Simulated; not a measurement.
# C2 (triplet): one geometry, many settings

Aim: run C2 (triplet) at one geometry under a spread of methods and options, and see what each costs and gives.

The runs use an electronic-structure code, Gaussian basis; the settings change from run to run.

11 further runs of the same task are left out: 1 for a mislabelled method, 2 that didn't finish, 8 set aside as unsound or not needed.

**1. The geometry**

The geometry is a PBE0/def2-TZVP stationary point (not a proven minimum) of the parent state, kept for this charge and spin.

2 atoms, charge 0, spin multiplicity 3.

Atoms are counted from 1 here; the program's logs count them from 0.

Bond lengths: C1–C2 1.246 Å.

**2. HF/def2-SVP**

in.yaml reads:

```yaml
crystal:
  periodic: [false, false, false]
  atoms:
    - {symbol: C, position_ang: [0.000000, 0.000000, 0.000000]}
    - {symbol: C, position_ang: [0.000000, 0.000000, 1.246204]}
basis:
  gaussian: {orbitals: def2-SVP}
magnetization: {spin_polarized: true, initial_magnetization: 2}
hamiltonian: {xc: hf}
output: {orbitals: {seedname: orbitals}}
```

Command:

```
$ dft run in.yaml --threads 1 --pin off --events-out ev --progress --plain --max-ram 2176MiB
```

What it wrote:

```text
Functional definition: HF
  name "HF"
  cite "Fock, Z. Phys. 61, 126 (1930) doi:10.1007/BF01340294"
  parent pbe
  exchange = exact_x
  correlation = 0
292 factors; integrals over basis functions are off by at most 1.2e-3 eV
mean field evaluation 1: about -2051.3584 eV, gradient 6.9e0 eV
mean field evaluation 2: about -2051.3694 eV, gradient 6.9e0 eV
mean field evaluation 4: about -2051.7527 eV, gradient 3.8e-1 eV
mean field evaluation 8: about -2051.7548 eV, gradient 4.0e-4 eV
mean field evaluation 16: about -2051.7576 eV, gradient 6.5e-1 eV
mean field evaluation 32: about -2052.0200 eV, gradient 2.0e0 eV
mean field evaluation 64: about -2049.7636 eV, gradient 8.2e0 eV
mean field evaluation 96: about -2046.1538 eV, gradient 2.5e1 eV
mean field evaluation 128: about -2051.9158 eV, gradient 4.6e-1 eV
mean field evaluation 160: about -2051.2368 eV, gradient 4.5e-1 eV
mean field evaluation 192: about -2051.7405 eV, gradient 3.8e-1 eV
mean field -2052.17985489 eV, -75.4162186496 hartree, gradient 1.3e-5 eV, S^2 2.186994; 10 other end points of the search recorded, 0 dependent functions left out
reference -2052.17985489 eV, -75.4162186496 hartree; 7, 5 occupied and 21, 23 virtual orbitals, 292 factors
Total energy: -2052.17985489 eV, -75.4162186496 hartree
```

Wall time 0.39 s (1 thread of Arm Neoverse V1, shared host).

From the report: ⟨S²⟩ of the determinant 2.187 (pure triplet: 2.00).

**3. CCSDT on UHF/6-31G**

in.yaml reads:

```yaml
crystal:
  periodic: [false, false, false]
  atoms:
    - {symbol: C, position_ang: [0.000000, 0.000000, 0.000000]}
    - {symbol: C, position_ang: [0.000000, 0.000000, 1.246204]}
basis:
  gaussian: {orbitals: 6-31G}
magnetization: {spin_polarized: true, initial_magnetization: 2}
correlation: {method: ccsdt, electrons: outside_noble_gas}
```

Launched as before.

What it wrote, shortened:

```text
Functional definition: HF
  name "HF"
  cite "Fock, Z. Phys. 61, 126 (1930) doi:10.1007/BF01340294"
  parent pbe
[...]
404 factors; integrals over basis functions are off by at most 3.0e-8 eV
[...]
mean field -2053.05516376 eV, -75.4483856573 hartree, gradient 1.8e-6 eV, S^2 2.237945; 22 other end points of the search recorded, 0 dependent functions left out
determinant -2053.05516376 eV, -75.4483856573 hartree, with singles and doubles -2057.11304060 eV, -75.5975098806 hartree
determinant -2053.04672876 eV, -75.4480756770 hartree, with singles and doubles -2057.13659900 eV, -75.5983756359 hartree
determinant -2052.78035103 eV, -75.4382864760 hartree, with singles and doubles -2057.22039489 eV, -75.6014550782 hartree
determinant -2052.77241676 eV, -75.4379948967 hartree, with singles and doubles -2057.21009052 eV, -75.6010763995 hartree
[...]
determinant -2052.77241676 eV, -75.4379948967 hartree, with singles and doubles -2057.22225265 eV, -75.6015233494 hartree
determinant -2052.62104552 eV, -75.4324321062 hartree, with singles and doubles -2057.22812460 eV, -75.6017391396 hartree
determinant -2052.04330299 eV, -75.4112004598 hartree, with singles and doubles -2056.91509911 eV, -75.5902356651 hartree
determinant -2052.02878409 eV, -75.4106669003 hartree, with singles and doubles -2056.91763596 eV, -75.5903288928 hartree
2 core orbitals not correlated: weight in the atoms' cores, before any rotation towards them, 1.000 or more for the frozen orbitals, at most 0.000 for the correlated occupied ones
reference -2052.62104552 eV, -75.4324321062 hartree; 5, 3 occupied and 11, 13 virtual orbitals, 404 factors
second order -4.20929468 eV of doubles, -0.00000000 eV of singles
cycle   1  -4.24059432 eV  change   -2.3e-1 eV  update   8.5e-2
[...]
cycle  16  -4.82657259 eV  change   -8.9e-7 eV  update   6.2e-7
WARN: these amplitudes may be one of several solutions (largest doubles amplitude 0.16, level shift 1.19 eV)
Total energy: -2057.44761810 eV, -75.6098053772 hartree
```

It took 2.3 s on 1 thread of Arm Neoverse V1, shared host.

From the report: ⟨S²⟩ of the determinant 2.009 (pure triplet: 2.00); correlation -4.8266 eV; T1 0.018; largest double amplitude 0.16. The report flags that the cluster equations may have other roots.

**4. CCSDT(Q)/B on UHF/STO-3G**

in.yaml reads:

```yaml
crystal:
  periodic: [false, false, false]
  atoms:
    - {symbol: C, position_ang: [0.000000, 0.000000, 0.000000]}
    - {symbol: C, position_ang: [0.000000, 0.000000, 1.246204]}
basis:
  gaussian: {orbitals: STO-3G}
magnetization: {spin_polarized: true, initial_magnetization: 2}
correlation: {method: ccsdt_q_b, electrons: outside_noble_gas}
output: {forces: true}
```

The command is unchanged.

What it wrote, shortened:

```text
Functional definition: HF
  name "HF"
  cite "Fock, Z. Phys. 61, 126 (1930) doi:10.1007/BF01340294"
  parent pbe
[...]
149 factors; integrals over basis functions are off by at most 2.4e-8 eV
[...]
mean field -2027.51640047 eV, -74.5098534173 hartree, gradient 9.9e-7 eV, S^2 2.311839; 20 other end points of the search recorded, 0 dependent functions left out
determinant -2027.51640047 eV, -74.5098534173 hartree, with singles and doubles -2030.89793595 eV, -74.6341225542 hartree
determinant -2027.48354777 eV, -74.5086461029 hartree, with singles and doubles -2030.90969049 eV, -74.6345545256 hartree
determinant -2027.13659071 eV, -74.4958956661 hartree, with singles and doubles -2030.93601098 eV, -74.6355217856 hartree
determinant -2027.07987474 eV, -74.4938113924 hartree, with singles and doubles -2030.92779676 eV, -74.6352199185 hartree
[...]
determinant -2026.29852049 eV, -74.4650971534 hartree, with singles and doubles -2028.48887683 eV, -74.5455912645 hartree
2 core orbitals not correlated: weight in the atoms' cores, before any rotation towards them, 1.000 or more for the frozen orbitals, at most 0.000 for the correlated occupied ones
reference -2027.07987474 eV, -74.4938113924 hartree; 5, 3 occupied and 3, 5 virtual orbitals, 149 factors
second order -3.36386745 eV of doubles, -0.00000000 eV of singles
cycle   1  -3.46363110 eV  change   -4.3e-1 eV  update   7.2e-2
[...]
cycle  15  -3.94311831 eV  change    3.9e-7 eV  update   3.7e-7
perturbative correction -0.05443176 eV, -0.0020003303 hartree
WARN: these amplitudes may be one of several solutions (largest doubles amplitude 0.17, level shift 2.25 eV)
[...]
Total energy: -2031.07742480 eV, -74.6407186477 hartree
Atom 0 at     0.000000     0.000000     0.000000 Å, force     0.000000     0.000000    -8.963231 eV/Å
Atom 1 at     0.000000     0.000000     1.246204 Å, force     0.000000     0.000000     8.963231 eV/Å
Dipole moment:    -0.000000    -0.000000     0.000000 e Å
```

Wall time 5.5 s (1 thread of Arm Neoverse V1, shared host).

From the report: ⟨S²⟩ of the determinant 2.007 (pure triplet: 2.00); correlation -3.9976 eV; T1 0.018; largest double amplitude 0.17. The report flags that the cluster equations may have other roots.

**5. CCSD on ROHF/aug-cc-pVDZ**

in.yaml reads:

```yaml
crystal:
  periodic: [false, false, false]
  atoms:
    - {symbol: C, position_ang: [0.000000, 0.000000, 0.000000]}
    - {symbol: C, position_ang: [0.000000, 0.000000, 1.246204]}
basis:
  gaussian: {orbitals: aug-cc-pVDZ}
magnetization: {spin_polarized: false, initial_magnetization: 2}
correlation: {method: ccsd, electrons: all}
```

Launched as before.

What it wrote, shortened:

```text
Functional definition: HF
  name "HF"
  cite "Fock, Z. Phys. 61, 126 (1930) doi:10.1007/BF01340294"
  parent pbe
[...]
482 factors; integrals over basis functions are off by at most 3.0e-4 eV
[...]
mean field -2054.06098703 eV, -75.4853489808 hartree, gradient 2.1e-6 eV, S^2 2.000000; 13 other end points of the search recorded, 0 dependent functions left out
[...]
determinant -2054.06098703 eV, -75.4853489808 hartree, with singles and doubles -2059.42009187 eV, -75.6822924513 hartree
determinant -2053.99460783 eV, -75.4829095900 hartree, with singles and doubles -2060.19965557 eV, -75.7109408886 hartree
determinant -2053.72613010 eV, -75.4730432155 hartree, with singles and doubles -2060.26735157 eV, -75.7134286708 hartree
determinant -2052.96576981 eV, -75.4451004902 hartree, with singles and doubles -2059.32566527 eV, -75.6788223376 hartree
determinant -2050.80071747 eV, -75.3655362845 hartree, with singles and doubles -2057.80392788 eV, -75.6228995199 hartree
determinant -2054.06098703 eV, -75.4853489808 hartree, with singles and doubles -2059.42383686 eV, -75.6824300770 hartree
determinant -2053.99460783 eV, -75.4829095900 hartree, with singles and doubles -2060.22694473 eV, -75.7119437470 hartree
determinant -2053.72613010 eV, -75.4730432155 hartree, with singles and doubles -2060.25956577 eV, -75.7131425481 hartree
determinant -2053.99460783 eV, -75.4829095900 hartree, with singles and doubles -2060.25229106 eV, -75.7128752073 hartree
determinant -2053.72613010 eV, -75.4730432155 hartree, with singles and doubles -2060.25971124 eV, -75.7131478938 hartree
reference -2053.72613010 eV, -75.4730432155 hartree; 7, 5 occupied and 39, 41 virtual orbitals, 482 factors
second order -5.98601968 eV of doubles, -0.12128288 eV of singles
cycle   1  -6.53358140 eV  change   -2.6e-7 eV  update   1.6e-6
Total energy: -2060.25971149 eV, -75.7131479032 hartree
```

Run time: 5.5 s. Hardware: 1 thread of Arm Neoverse V1, shared host.

From the report: correlation -6.5336 eV; T1 0.017; largest double amplitude 0.09.

**6. CCSD(T) on ROHF/x2c-TZVPPall**

in.yaml: that of step 5 with these lines changed.

```diff
@@ -6,4 +6,4 @@
 basis:
-  gaussian: {orbitals: aug-cc-pVDZ}
+  gaussian: {orbitals: x2c-TZVPPall}
 magnetization: {spin_polarized: false, initial_magnetization: 2}
-correlation: {method: ccsd, electrons: all}
+correlation: {method: ccsd_t, electrons: outside_noble_gas, diis_vectors: 2}
```

The command is unchanged.

What it wrote, shortened:

```text
Functional definition: HF
  name "HF"
  cite "Fock, Z. Phys. 61, 126 (1930) doi:10.1007/BF01340294"
  parent pbe
[...]
392 factors; integrals over basis functions are off by at most 9.0e-4 eV
[...]
mean field -2055.33481581 eV, -75.5321613249 hartree, gradient 2.5e-7 eV, S^2 2.000000; 13 other end points of the search recorded, 0 dependent functions left out
[...]
determinant -2055.33481581 eV, -75.5321613249 hartree, with singles and doubles -2061.57468365 eV, -75.7614722387 hartree
determinant -2055.26203739 eV, -75.5294867674 hartree, with singles and doubles -2062.28116828 eV, -75.7874350698 hartree
determinant -2054.98469245 eV, -75.5192945289 hartree, with singles and doubles -2062.38075670 eV, -75.7910948770 hartree
determinant -2054.21874578 eV, -75.4911465079 hartree, with singles and doubles -2061.31668272 eV, -75.7519908793 hartree
[...]
determinant -2054.98469245 eV, -75.5192945289 hartree, with singles and doubles -2062.29444682 eV, -75.7879230474 hartree
determinant -2055.26203739 eV, -75.5294867674 hartree, with singles and doubles -2062.28230357 eV, -75.7874767912 hartree
determinant -2054.98469245 eV, -75.5192945289 hartree, with singles and doubles -2062.29479526 eV, -75.7879358522 hartree
[...]
2 core orbitals not correlated: weight in the atoms' cores, before any rotation towards them, 1.000 or more for the frozen orbitals, at most 0.000 for the correlated occupied ones
reference -2054.98469245 eV, -75.5192945289 hartree; 5, 3 occupied and 55, 57 virtual orbitals, 392 factors
second order -6.85454493 eV of doubles, -0.12980313 eV of singles
cycle   1  -6.95228104 eV  change   -6.2e-2 eV  update   7.9e-2
[...]
cycle  12  -7.31010716 eV  change   -7.3e-6 eV  update   3.3e-6
perturbative correction -0.45567718 eV, -0.0167458274 hartree
WARN: these amplitudes may be one of several solutions (largest doubles amplitude 0.11, level shift 0.42 eV)
Total energy: -2062.75047678 eV, -75.8046818393 hartree
Relativity: scalar
```

It took 7.5 s on 1 thread of Arm Neoverse V1, shared host.

From the report: correlation -7.7658 eV; T1 0.022; largest double amplitude 0.11. The report flags that the cluster equations may have other roots.

**7. CCSDT(Q) on ROHF/def2-mTZVP**

in.yaml reads:

```yaml
crystal:
  periodic: [false, false, false]
  atoms:
    - {symbol: C, position_ang: [0.000000, 0.000000, 0.000000]}
    - {symbol: C, position_ang: [0.000000, 0.000000, 1.246204]}
basis:
  gaussian: {orbitals: def2-mTZVP}
magnetization: {spin_polarized: false, initial_magnetization: 2}
correlation: {method: ccsdt_q, electrons: outside_noble_gas}
```

Launched as before.

What it wrote, shortened:

```text
Functional definition: HF
  name "HF"
  cite "Fock, Z. Phys. 61, 126 (1930) doi:10.1007/BF01340294"
  parent pbe
[...]
623 factors; integrals over basis functions are off by at most 1.1e-7 eV
[...]
mean field -2054.34955677 eV, -75.4959537230 hartree, gradient 1.7e-6 eV, S^2 2.000000; 13 other end points of the search recorded, 0 dependent functions left out
[...]
determinant -2054.34955677 eV, -75.4959537230 hartree, with singles and doubles -2059.74167696 eV, -75.6941104852 hartree
determinant -2054.32229229 eV, -75.4949517721 hartree, with singles and doubles -2060.55834305 eV, -75.7241224105 hartree
determinant -2054.03043237 eV, -75.4842261177 hartree, with singles and doubles -2060.59832547 eV, -75.7255917372 hartree
determinant -2053.30721823 eV, -75.4576484882 hartree, with singles and doubles -2059.68538120 eV, -75.6920416544 hartree
determinant -2051.15061501 eV, -75.3783947817 hartree, with singles and doubles -2058.16694145 eV, -75.6362400225 hartree
determinant -2054.32229229 eV, -75.4949517721 hartree, with singles and doubles -2060.58967100 eV, -75.7252736914 hartree
determinant -2054.03043237 eV, -75.4842261177 hartree, with singles and doubles -2060.59880968 eV, -75.7256095319 hartree
[...]
2 core orbitals not correlated: weight in the atoms' cores, before any rotation towards them, 1.000 or more for the frozen orbitals, at most 0.000 for the correlated occupied ones
reference -2054.03043237 eV, -75.4842261177 hartree; 5, 3 occupied and 31, 33 virtual orbitals, 623 factors
second order -6.09497520 eV of doubles, -0.11607354 eV of singles
cycle   1  -6.20662494 eV  change   -1.0e-1 eV  update   9.4e-2
[...]
cycle  17  -6.97194809 eV  change   -6.7e-8 eV  update   2.1e-7
perturbative correction -0.04223865 eV, -0.0015522416 hartree
WARN: these amplitudes may be one of several solutions (largest doubles amplitude 0.13, level shift 0.50 eV)
Total energy: -2061.04461911 eV, -75.7419927260 hartree
```

Run time: 12 s. Hardware: 1 thread of Arm Neoverse V1, shared host.

From the report: correlation -7.0142 eV; T1 0.020; largest double amplitude 0.13. The report flags that the cluster equations may have other roots.

**8. All runs side by side**

Where basis and cores are those of an earlier FCI/6-31G run (-2057.4972 eV), and the state is the same kind, the miss against it is given. † marks a result that the program doubts.

```
                         level         correlated  functions  energy (eV)  from FCI (meV)    time
                   HF/def2-SVP                            28   -2052.1799                  0.39 s
          CCSDT on UHF/6-31G †  outside noble gas         18   -2057.4476            49.5   2.3 s
    CCSDT(Q)/B on UHF/STO-3G †  outside noble gas         10   -2031.0774                   5.5 s
      CCSD on ROHF/aug-cc-pVDZ                all         46   -2060.2597                   5.5 s
CCSD(T) on ROHF/x2c-TZVPPall †  outside noble gas         62   -2062.7505                   7.5 s
 CCSDT(Q) on ROHF/def2-mTZVP †  outside noble gas         38   -2061.0446                    12 s
```

**9. Outcome**

| quantity | value |
| --- | --- |
| runs | 6 |
| quickest | HF/def2-SVP, 0.39 s |
| slowest | CCSDT(Q) on ROHF/def2-mTZVP †, 12 s |

**Reading.** Total energies in different bases, with other cores or another treatment of relativity can't be set against each other. CCSDT(Q) on ROHF/def2-mTZVP † took 31 times as long as HF/def2-SVP; the jobs differ in more than the method.
